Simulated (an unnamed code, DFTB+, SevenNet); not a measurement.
# Diamond, elastic constant C11

Reference value: 1081 GPa (measured, low temperature, zero-point motion not removed; as tabulated in Tanner et al. (2021), arXiv:2110.11888).

### Question
What do DFTB cp2k-scc, SevenNet-0, LDA, PBE, PBEsol, RPBE, PBE-D3(BJ), r²SCAN, r²SCAN+rVV10, HSE06, PBE0 give, and how far is each from the reference?

### Answer

```tsv
level (code)	value (GPa)	cell (Å³/atom)	difference (%)
DFTB cp2k-scc (DFTB+)	1163	5.63	+7.6
SevenNet-0	643	5.69	-41
LDA (unnamed code)	1105	5.51	+2.2
PBE (unnamed code)	1051	5.70	-2.8
PBEsol (unnamed code)	1071	5.61	-0.9
RPBE (unnamed code)	1027	5.78	-5.0
PBE-D3(BJ) (unnamed code)	1068	5.63	-1.2
r²SCAN (unnamed code)	1112	5.64	+2.9
r²SCAN+rVV10 (unnamed code)	1114	5.63	+3.1
HSE06 (unnamed code)	1137	5.57	+5.2
PBE0 (unnamed code)	1138	5.57	+5.3
```

Once the reference is moved by up to 5.0 % (a margin picked here for doubts on the reference and the settings, and for temperature and zero-point motion) and values within 1.7 % count as equal, the nearest can be PBEsol (-0.9 %), PBE-D3(BJ) (-1.2 %), LDA (+2.2 %), PBE (-2.8 %), r²SCAN (+2.9 %), r²SCAN+rVV10 (+3.1 %), RPBE (-5.0 %), HSE06 (+5.2 %) or PBE0 (+5.3 %). Farthest off among them: SevenNet-0 (-41 %). Within 20 %: DFTB cp2k-scc, LDA, PBE, PBEsol, RPBE, PBE-D3(BJ), r²SCAN, r²SCAN+rVV10, HSE06, PBE0.

The reference isn't brought to a static lattice, while the calculations are for one, so the differences are not the levels' errors alone.  PBE-D3(BJ): the dispersion coefficients are held fixed in the derivatives. Each level is taken at its own relaxed cell. Cutoffs and k meshes differ between the levels. The unnamed code's density-functional and Hartree–Fock values are scalar-relativistic unless marked +SOC, with PAW data made under PBE.

Machine-learned potentials (SevenNet-0) are trained on DFT data: a solid inside that data is no test of them.

Differences are worked out from the printed values.

The unnamed code is a program for electronic structure.
